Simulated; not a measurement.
For anthracene C14H10, PBEsol (PAW) gives:

equilibrium volume per atom: 10.59 Å³/atom
enthalpy of formation (from graphite and H₂ gas; static lattice, without zero-point or thermal terms, which are not negligible beside so small a value): 0.006 eV/atom

### Question
What does r²SCAN (plane waves, PAW) give for the same quantities?

### Answer

- equilibrium volume per atom: 9.97 Å³/atom (decreases by 5.9 %)
- formation enthalpy: 0.003 eV/atom (drops by 0.003 eV/atom)

For comparison: equilibrium volume per atom 9.51 Å³/atom (measured, temperature not stated, not corrected to a static lattice, from a published cell, pressure not stated; as tabulated in Pia et al. (2024), arXiv:2402.13059).

Changes are worked out from the printed values.

Unless a cell is named, each level is at its own relaxed cell.

Caveats: the cell comes from a level without a dispersion term, which matters for the spacing of layers, chains or molecules (PBEsol, r²SCAN). The program's density-functional and Hartree–Fock values are scalar-relativistic unless marked +SOC, with PAW data made under PBE.
